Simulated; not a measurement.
For skutterudite CoSb₃, PBE-D3(BJ) (plane waves, PAW) gives:

| Quantity | Result |
|---|---|
| lattice parameter a | 9.003 Å |
| bulk modulus | 94.2 GPa |
| cohesive energy | 3.94 eV/atom |
| band gap | 0.26 eV |
| enthalpy of formation | -0.209 eV/atom |

Task: What does r²SCAN-D4 (plane waves, PAW) give for the same quantities?

Result: 
- lattice constant a: 9.020 Å (grows by 0.2 %)
- bulk modulus: 95.3 GPa (grows by 1.2 %)
- cohesive energy: 3.41 eV/atom (drops by 0.53 eV/atom)
- band gap: 0.47 eV (grows by 0.21 eV)
- formation enthalpy: -0.163 eV/atom (moves by +0.046 eV/atom)

For comparison: lattice constant a 9.037 Å (measured, room temperature, no zero-point or thermal correction; as tabulated in Alexeev et al. (2016), arXiv:1601.07731); bulk modulus 95 ± 5 GPa (measured, room temperature, not corrected to a static lattice, our sources range from 85.0 to 95.0; as tabulated in Alexeev et al. (2016), arXiv:1601.07731); band gap 0.63 eV (measured, temperature not stated, no zero-point or thermal correction; as tabulated in Kim et al. (2020), doi:10.1038/s41597-020-00723-8); formation enthalpy -0.17 eV/atom (measured, 298 K, no zero-point or thermal correction; as tabulated in Zhang et al. (2018), doi:10.1038/s41524-018-0065-z).

Changes are worked out from the printed values.

Unless a cell is named, each level is at its own relaxed cell (PBE-D3(BJ) 22.80, r²SCAN-D4 22.94 Å³/atom).

Levels without +SOC leave out spin–orbit coupling, which shifts energies and cells of such heavy elements.

Spin–orbit coupling is included only where a level's name says +SOC; with heavier elements it mostly lowers gaps and can invert bands. Density-functional gaps are differences of (generalised) Kohn–Sham levels.

The crystal itself was run without spin with PBE-D3(BJ), r²SCAN-D4; a magnetic state was not tried in these runs.

The program's density-functional and Hartree–Fock values are scalar-relativistic unless marked +SOC, with PAW data made under PBE.
